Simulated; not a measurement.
# CH₂ (triplet): one geometry, many settings

What do other methods and options give for CH₂ (triplet) at this geometry, and how long do they take?

Computed with an electronic-structure code, Gaussian basis. Level: the settings change from run to run.

14 further runs of the same task are left out: 1 for a mislabelled method, 3 that didn't finish, 10 set aside as unsound or not needed.

## (1) What is computed

The geometry is a PBE0/def2-TZVP stationary point (not a proven minimum) of the parent state, kept for this charge and spin.

3 atoms, charge 0, spin multiplicity 3.

Atoms are counted from 1 here; the program's logs count them from 0.

Bond lengths: C1–H2 1.113 Å, C1–H3 1.113 Å. Angles: H2–C1–H3 101.6°.

## (2) HF/6-31G

The input, in.yaml:

```yaml
crystal:
  periodic: [false, false, false]
  atoms:
    - {symbol: C, position_ang: [0.000000, -0.101062, 0.000000]}
    - {symbol: H, position_ang: [0.000000, 0.602132, -0.862093]}
    - {symbol: H, position_ang: [0.000000, 0.602132, 0.862093]}
basis:
  gaussian: {orbitals: 6-31G}
magnetization: {spin_polarized: false, initial_magnetization: 2}
hamiltonian: {xc: hf}
output: {forces: true, orbitals: {seedname: orbitals}}
```

Run with:

```sh
$ dft run in.yaml --threads 1 --pin off --events-out ev --progress --plain --max-ram 2393MiB
```

Log:

```text
Functional definition: HF
  name "HF"
  cite "Fock, Z. Phys. 61, 126 (1930) doi:10.1007/BF01340294"
  parent pbe
  exchange = exact_x
  correlation = 0
191 factors; integrals over basis functions are off by at most 2.9e-4 eV
mean field evaluation 1: about -1057.5410 eV, gradient 9.1e0 eV
mean field evaluation 2: about -1057.5400 eV, gradient 9.1e0 eV
mean field evaluation 4: about -1058.2222 eV, gradient 4.4e-1 eV
mean field evaluation 8: about -1058.2240 eV, gradient 2.5e-4 eV
mean field -1058.22404133 eV, -38.8890162290 hartree, gradient 1.6e-5 eV, S^2 2.000000; 0 other end points of the search recorded, 0 dependent functions left out
the calculation of the forces begins
reference -1058.22404133 eV, -38.8890162290 hartree; 5, 3 occupied and 8, 10 virtual orbitals, 191 factors
Total energy: -1058.22404133 eV, -38.8890162290 hartree
Atom 0 at     0.000000    -0.101062     0.000000 Å, force    -0.000000     4.041861    -0.000000 eV/Å
Atom 1 at     0.000000     0.602132    -0.862093 Å, force     0.000000    -2.020931    -0.356946 eV/Å
Atom 2 at     0.000000     0.602132     0.862093 Å, force     0.000000    -2.020931     0.356946 eV/Å
Dipole moment:    -0.000000     0.142482     0.000000 e Å
```

Run time: 0.09 s. Hardware: 1 thread of Intel Xeon Platinum 8375C at 2.90GHz, shared host.

## (3) CASCI(2,6)/6-31++G**

Changes to in.yaml since step 2:

```diff
@@ -7,5 +7,5 @@
 basis:
-  gaussian: {orbitals: 6-31G}
+  gaussian: {orbitals: "6-31++G**"}
 magnetization: {spin_polarized: false, initial_magnetization: 2}
-hamiltonian: {xc: hf}
-output: {forces: true, orbitals: {seedname: orbitals}}
+correlation: {active_space: {window: {electrons: 2, orbitals: 6}, fixed_orbitals: true}}
+output: {forces: true}
```

Launched as before.

Log, cut to the lines that bear on the results:

```text
Functional definition: HF
  name "HF"
  cite "Fock, Z. Phys. 61, 126 (1930) doi:10.1007/BF01340294"
  parent pbe
[...]
285 factors; integrals over basis functions are off by at most 5.9e-4 eV
[...]
mean field -1058.66590422 eV, -38.9052543905 hartree, gradient 1.1e-6 eV, S^2 2.000000; 0 other end points of the search recorded, 0 dependent functions left out
reference -1058.66590422 eV, -38.9052543905 hartree; 5, 3 occupied and 26, 28 virtual orbitals, 285 factors
state -1058.66853724 eV, -38.9053511524 hartree
[...]
Total energy: -1058.66853724 eV, -38.9053511524 hartree
Atom 0 at     0.000000    -0.101062     0.000000 Å, force     0.000000     3.991524     0.000000 eV/Å
Atom 1 at     0.000000     0.602132    -0.862093 Å, force    -0.000000    -1.995762    -0.307533 eV/Å
Atom 2 at     0.000000     0.602132     0.862093 Å, force    -0.000000    -1.995762     0.307533 eV/Å
Dipole moment:     0.000000     0.144311    -0.000000 e Å
```

It took 0.15 s on 1 thread of Intel Xeon Platinum 8375C at 2.90GHz, shared host.

From the report: 12 determinants; active occupations 1.00, 1.00, 0.00, 0.00, 0.00, 0.00.

## (4) NEVPT4(SD)(2,8)/cc-pVDZ

The input, in.yaml:

```yaml
crystal:
  periodic: [false, false, false]
  atoms:
    - {symbol: C, position_ang: [0.000000, -0.101062, 0.000000]}
    - {symbol: H, position_ang: [0.000000, 0.602132, -0.862093]}
    - {symbol: H, position_ang: [0.000000, 0.602132, 0.862093]}
basis:
  gaussian: {orbitals: cc-pVDZ}
magnetization: {spin_polarized: false, initial_magnetization: 2}
correlation: {method: fic_nevpt4_sd, electrons: valence, active_space: {window: {electrons: 2, orbitals: 8}}}
```

The command is unchanged.

Log:

```text
Functional definition: HF
  name "HF"
  cite "Fock, Z. Phys. 61, 126 (1930) doi:10.1007/BF01340294"
  parent pbe
  exchange = exact_x
  correlation = 0
221 factors; integrals over basis functions are off by at most 5.7e-4 eV
mean field evaluation 1: about -1057.9638 eV, gradient 9.2e0 eV
mean field evaluation 2: about -1057.9637 eV, gradient 9.2e0 eV
mean field evaluation 4: about -1058.6623 eV, gradient 5.0e-1 eV
mean field evaluation 8: about -1058.6651 eV, gradient 2.4e-4 eV
mean field -1058.66511448 eV, -38.9052253682 hartree, gradient 9.8e-7 eV, S^2 2.000000; 0 other end points of the search recorded, 0 dependent functions left out
reference -1058.66511448 eV, -38.9052253682 hartree; 5, 3 occupied and 19, 21 virtual orbitals, 221 factors
state -1058.85145461 eV, -38.9120732415 hartree
state -1058.85145461 eV, -38.9120732415 hartree; corrected -1061.83038014 eV, -39.0215467358 hartree
Total energy: -1061.83038014 eV, -39.0215467358 hartree
```

Run time: 1.3 s. Hardware: 1 thread of Intel Xeon Platinum 8375C at 2.90GHz, shared host.

From the report: 20 determinants; active occupations 1.00, 1.00, 0.00, 0.00, 0.00, 0.00, 0.00, 0.00.

## (5) CISD/STO-3G

The input, in.yaml:

```yaml
crystal:
  periodic: [false, false, false]
  atoms:
    - {symbol: C, position_ang: [0.000000, -0.101062, 0.000000]}
    - {symbol: H, position_ang: [0.000000, 0.602132, -0.862093]}
    - {symbol: H, position_ang: [0.000000, 0.602132, 0.862093]}
basis:
  gaussian: {orbitals: STO-3G}
magnetization: {spin_polarized: false, initial_magnetization: 2}
correlation: {active_space: {ras: {orbitals: [3, 2, 2], electrons: 8, max_holes: 2, max_particles: 2}, fixed_orbitals: true}}
output: {forces: true}
```

Same command.

Log, cut to the lines that bear on the results:

```text
Functional definition: HF
  name "HF"
  cite "Fock, Z. Phys. 61, 126 (1930) doi:10.1007/BF01340294"
  parent pbe
[...]
85 factors; integrals over basis functions are off by at most 1.1e-5 eV
[...]
mean field -1045.37522437 eV, -38.4168309149 hartree, gradient 1.3e-6 eV, S^2 2.000000; 0 other end points of the search recorded, 0 dependent functions left out
reference -1045.37522437 eV, -38.4168309149 hartree; 5, 3 occupied and 2, 4 virtual orbitals, 85 factors
state -1046.57443907 eV, -38.4609012422 hartree
[...]
Total energy: -1046.57443907 eV, -38.4609012422 hartree
Atom 0 at     0.000000    -0.101062     0.000000 Å, force     0.000000     2.601478    -0.000000 eV/Å
Atom 1 at     0.000000     0.602132    -0.862093 Å, force    -0.000000    -1.300739    -1.108547 eV/Å
Atom 2 at     0.000000     0.602132     0.862093 Å, force     0.000000    -1.300739     1.108547 eV/Å
Dipole moment:     0.000000     0.036252     0.000000 e Å
```

Run time: 0.06 s. Hardware: 1 thread of Intel Xeon Platinum 8375C at 2.90GHz, shared host.

From the report: 128 determinants.

## (6) NEVPT2(2,10)/6-31G*

The input, in.yaml:

```yaml
crystal:
  periodic: [false, false, false]
  atoms:
    - {symbol: C, position_ang: [0.000000, -0.101062, 0.000000]}
    - {symbol: H, position_ang: [0.000000, 0.602132, -0.862093]}
    - {symbol: H, position_ang: [0.000000, 0.602132, 0.862093]}
basis:
  gaussian: {orbitals: "6-31G*"}
magnetization: {spin_polarized: false, initial_magnetization: 2}
correlation: {method: sc_nevpt2, electrons: valence, active_space: {window: {electrons: 2, orbitals: 10}}}
```

Same command.

Log:

```text
Functional definition: HF
  name "HF"
  cite "Fock, Z. Phys. 61, 126 (1930) doi:10.1007/BF01340294"
  parent pbe
  exchange = exact_x
  correlation = 0
206 factors; integrals over basis functions are off by at most 7.1e-4 eV
mean field evaluation 1: about -1057.8026 eV, gradient 9.5e0 eV
mean field evaluation 2: about -1057.8029 eV, gradient 9.5e0 eV
mean field evaluation 4: about -1058.5023 eV, gradient 4.7e-1 eV
mean field evaluation 8: about -1058.5049 eV, gradient 4.4e-4 eV
mean field -1058.50487381 eV, -38.8993366323 hartree, gradient 3.2e-6 eV, S^2 2.000000; 0 other end points of the search recorded, 0 dependent functions left out
reference -1058.50487381 eV, -38.8993366323 hartree; 5, 3 occupied and 14, 16 virtual orbitals, 206 factors
state -1058.67412032 eV, -38.9055563265 hartree
state -1058.67412032 eV, -38.9055563265 hartree; corrected -1060.64647436 eV, -38.9780390007 hartree
WARN: 2 active orbitals are nearly empty or full. The corrections depend on them more than the energy does, and are more stable in an active space without them
Total energy: -1060.64647436 eV, -38.9780390007 hartree
```

It took 0.96 s on 1 thread of Intel Xeon Platinum 8375C at 2.90GHz, shared host.

From the report: 28 determinants; active occupations 1.00, 1.00, 0.00, 0.00, 0.00, 0.00, 0.00, 0.00, 0.00, 0.00. The report marks this result as in doubt.

## (7) CCSD on ROHF/6-31++G**

The input, in.yaml:

```yaml
crystal:
  periodic: [false, false, false]
  atoms:
    - {symbol: C, position_ang: [0.000000, -0.101062, 0.000000]}
    - {symbol: H, position_ang: [0.000000, 0.602132, -0.862093]}
    - {symbol: H, position_ang: [0.000000, 0.602132, 0.862093]}
basis:
  gaussian: {orbitals: "6-31++G**"}
magnetization: {spin_polarized: false, initial_magnetization: 2}
correlation: {method: ccsd, electrons: outside_noble_gas}
scf: {lower_state_search: light}
output: {forces: true}
```

Same command.

Log, cut to the lines that bear on the results:

```text
Functional definition: HF
  name "HF"
  cite "Fock, Z. Phys. 61, 126 (1930) doi:10.1007/BF01340294"
  parent pbe
[...]
285 factors; integrals over basis functions are off by at most 5.9e-4 eV
[...]
mean field -1058.66590422 eV, -38.9052543905 hartree, gradient 1.1e-6 eV, S^2 2.000000; 0 other end points of the search recorded, 0 dependent functions left out
1 core orbitals not correlated: weight in the atoms' cores, before any rotation towards them, 1.000 or more for the frozen orbitals, at most 0.000 for the correlated occupied ones
reference -1058.66590422 eV, -38.9052543905 hartree; 4, 2 occupied and 26, 28 virtual orbitals, 285 factors
second order -2.64174631 eV of doubles, -0.05700696 eV of singles
cycle   1  -3.08031353 eV  change   -3.8e-1 eV  update   3.8e-2
[...]
cycle  10  -3.21270709 eV  change   -3.8e-7 eV  update   2.3e-6
[...]
Total energy: -1061.87861131 eV, -39.0233191985 hartree
Atom 0 at     0.000000    -0.101062     0.000000 Å, force     0.000000     3.505356    -0.000000 eV/Å
Atom 1 at     0.000000     0.602132    -0.862093 Å, force    -0.000000    -1.752678    -0.518102 eV/Å
Atom 2 at     0.000000     0.602132     0.862093 Å, force    -0.000000    -1.752678     0.518102 eV/Å
Dipole moment:     0.000000     0.155480     0.000000 e Å
```

It took 0.69 s on 1 thread of Intel Xeon Platinum 8375C at 2.90GHz, shared host.

From the report: correlation -3.2127 eV; T1 0.018; largest double amplitude 0.05.

## (8) CASSCF(2,6)/6-31++G**

Changes to in.yaml since step 7:

```diff
@@ -9,4 +9,2 @@
 magnetization: {spin_polarized: false, initial_magnetization: 2}
-correlation: {method: ccsd, electrons: outside_noble_gas}
-scf: {lower_state_search: light}
-output: {forces: true}
+correlation: {active_space: {window: {electrons: 2, orbitals: 6}}}
```

The command is unchanged.

Log:

```text
Functional definition: HF
  name "HF"
  cite "Fock, Z. Phys. 61, 126 (1930) doi:10.1007/BF01340294"
  parent pbe
  exchange = exact_x
  correlation = 0
285 factors; integrals over basis functions are off by at most 5.9e-4 eV
mean field evaluation 1: about -1057.8853 eV, gradient 1.0e1 eV
mean field evaluation 2: about -1057.8856 eV, gradient 1.0e1 eV
mean field evaluation 4: about -1058.6592 eV, gradient 6.6e-1 eV
mean field evaluation 8: about -1058.6659 eV, gradient 1.3e-4 eV
mean field -1058.66590422 eV, -38.9052543905 hartree, gradient 1.1e-6 eV, S^2 2.000000; 0 other end points of the search recorded, 0 dependent functions left out
reference -1058.66590422 eV, -38.9052543905 hartree; 5, 3 occupied and 26, 28 virtual orbitals, 285 factors
state -1058.81987635 eV, -38.9109127618 hartree
Total energy: -1058.81987635 eV, -38.9109127618 hartree
```

Wall time 0.66 s (1 thread of Intel Xeon Platinum 8375C at 2.90GHz, shared host).

From the report: 36 determinants; active occupations 1.00, 1.00, 0.00, 0.00, 0.00, 0.00.

## (9) BCCD(T) on UHF/def2-TZVP

The input, in.yaml:

```yaml
crystal:
  periodic: [false, false, false]
  atoms:
    - {symbol: C, position_ang: [0.000000, -0.101062, 0.000000]}
    - {symbol: H, position_ang: [0.000000, 0.602132, -0.862093]}
    - {symbol: H, position_ang: [0.000000, 0.602132, 0.862093]}
basis:
  gaussian: {orbitals: def2-TZVP, fitting: {mean_field: def2-universal-jkfit}}
magnetization: {spin_polarized: true, initial_magnetization: 2}
correlation: {method: bccd_t, electrons: valence}
output: {forces: true}
```

The command is unchanged.

Log, cut to the lines that bear on the results:

```text
Functional definition: HF
  name "HF"
  cite "Fock, Z. Phys. 61, 126 (1930) doi:10.1007/BF01340294"
  parent pbe
[...]
111 factors; integrals over basis functions are off by at most 4.1e-1 eV
[...]
mean field -1059.05396261 eV, -38.9195152734 hartree, gradient 1.5e-6 eV, S^2 2.012964; 0 other end points of the search recorded, 0 dependent functions left out
1 core orbitals not correlated: weight in the atoms' cores, before any rotation towards them, 1.000 or more for the frozen orbitals, at most 0.000 for the correlated occupied ones
reference -1059.05396261 eV, -38.9195152734 hartree; 4, 2 occupied and 38, 40 virtual orbitals, 111 factors
second order -3.07223529 eV of doubles, -0.00000000 eV of singles
cycle   1  -3.47846450 eV  change   -4.1e-1 eV  update   4.0e-2
[...]
cycle  10  -3.61741418 eV  change   -1.4e-6 eV  update   2.2e-6
perturbative correction -0.09335274 eV, -0.0034306498 hartree
[...]
Total energy: -1062.76472953 eV, -39.0558834424 hartree
Atom 0 at     0.000000    -0.101062     0.000000 Å, force     0.000000     3.267114     0.000000 eV/Å
Atom 1 at     0.000000     0.602132    -0.862093 Å, force    -0.000000    -1.633557    -0.608072 eV/Å
Atom 2 at     0.000000     0.602132     0.862093 Å, force    -0.000000    -1.633557     0.608072 eV/Å
Dipole moment:     0.000000     0.158249     0.000000 e Å
```

It took 1.3 s on 1 thread of Intel Xeon Platinum 8375C at 2.90GHz, shared host.

From the report: ⟨S²⟩ of the determinant 2.013 (pure triplet: 2.00); correlation -3.7108 eV; largest double amplitude 0.04.

## (10) CASSCF(4,6)/def2-SVPD

The input, in.yaml:

```yaml
crystal:
  periodic: [false, false, false]
  atoms:
    - {symbol: C, position_ang: [0.000000, -0.101062, 0.000000]}
    - {symbol: H, position_ang: [0.000000, 0.602132, -0.862093]}
    - {symbol: H, position_ang: [0.000000, 0.602132, 0.862093]}
basis:
  gaussian: {orbitals: def2-SVPD}
magnetization: {spin_polarized: false, initial_magnetization: 2}
correlation: {active_space: {window: {electrons: 4, orbitals: 6}}}
```

The command is unchanged.

Log:

```text
Functional definition: HF
  name "HF"
  cite "Fock, Z. Phys. 61, 126 (1930) doi:10.1007/BF01340294"
  parent pbe
  exchange = exact_x
  correlation = 0
364 factors; integrals over basis functions are off by at most 1.3e-3 eV
mean field evaluation 1: about -1057.0655 eV, gradient 9.1e0 eV
mean field evaluation 2: about -1057.0660 eV, gradient 9.1e0 eV
mean field evaluation 4: about -1057.7979 eV, gradient 7.4e-1 eV
mean field evaluation 8: about -1057.8028 eV, gradient 9.0e-4 eV
mean field -1057.80280774 eV, -38.8735361800 hartree, gradient 3.5e-6 eV, S^2 2.000000; 0 other end points of the search recorded, 0 dependent functions left out
reference -1057.80280774 eV, -38.8735361800 hartree; 5, 3 occupied and 31, 33 virtual orbitals, 364 factors
state -1058.61517181 eV, -38.9033900087 hartree
Total energy: -1058.61517181 eV, -38.9033900087 hartree
```

Wall time 1.4 s (1 thread of Intel Xeon Platinum 8375C at 2.90GHz, shared host).

From the report: 225 determinants; active occupations 1.97, 1.00, 1.00, 0.02, 0.00, 0.00.

## (11) The runs in one table

 † marks a result that the program doubts.

```
                   level         correlated  functions  energy (eV)    time
                HF/6-31G                            13   -1058.2240  0.09 s
    CASCI(2,6)/6-31++G**                            31   -1058.6685  0.15 s
 NEVPT4(SD)(2,8)/cc-pVDZ            valence         24   -1061.8304   1.3 s
             CISD/STO-3G                all          7   -1046.5744  0.06 s
   NEVPT2(2,10)/6-31G* †            valence         19   -1060.6465  0.96 s
  CCSD on ROHF/6-31++G**  outside noble gas         31   -1061.8786  0.69 s
   CASSCF(2,6)/6-31++G**                            31   -1058.8199  0.66 s
BCCD(T) on UHF/def2-TZVP            valence         43   -1062.7647   1.3 s
   CASSCF(4,6)/def2-SVPD                            36   -1058.6152   1.4 s
```

## (12) Summary of results

| quantity | value |
| --- | --- |
| runs | 9 |
| quickest | CISD/STO-3G, 0.06 s |
| slowest | CASSCF(4,6)/def2-SVPD, 1.4 s |

What this shows: Total energies in different bases, with other cores or another treatment of relativity can't be set against each other. CASSCF(4,6)/def2-SVPD took 23 times as long as CISD/STO-3G; the jobs differ in more than the method.
